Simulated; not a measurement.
Corundum Cr₂O₃

Level of theory: PBE0 (plane waves, PAW).

Numerical settings: plane-wave cutoff 460 eV, 6×6×6 k mesh, Fermi–Dirac smearing 0.01 eV, spin-polarised with opposed moments, scalar-relativistic PAW data made under PBE.

Cell (relaxed at this level):

```xyz
10
Lattice="2.4746 1.4287 4.5298 -2.4746 1.4287 4.5298 0.0000 -2.8575 4.5298" Properties=species:S:1:pos:R:3 pbc="T T T"
Cr     0.0000     0.0000    11.5143
Cr     0.0000     0.0000     4.7196
Cr     0.0000     0.0000     2.0752
Cr     0.0000     0.0000     8.8699
O      0.9636    -1.4287     5.6623
O      0.7555     1.5488     5.6623
O     -1.7191    -0.1201     5.6623
O     -0.7555    -1.5488     7.9272
O     -0.9636     1.4287     7.9272
O      1.7191     0.1201     7.9272
```
Starting moments (μB, in the order of the record's atoms Cr Cr Cr Cr O O O O O O): -3.0 -3.0 3.0 3.0 0.0 0.0 0.0 0.0 0.0 0.0.

| Quantity | Result |
|---|---|
| band gap | 5.35 eV (indirect) |
| smallest direct gap on the k points sampled | 5.38 eV |
| direct gap at Γ | 5.76 eV |
| magnetic moment (largest site, within a sphere) | 2.42 μB |

Measured, for comparison: band gap 3.3 ± 0.1 eV (temperature not stated, not corrected to a static lattice, middle of the range; as tabulated in Medasani et al. (2019), arXiv:1904.04625). Computed (rounded) less measured: band gap +2.05 eV.

Moments are spin moments.

Computed values are for the static lattice.
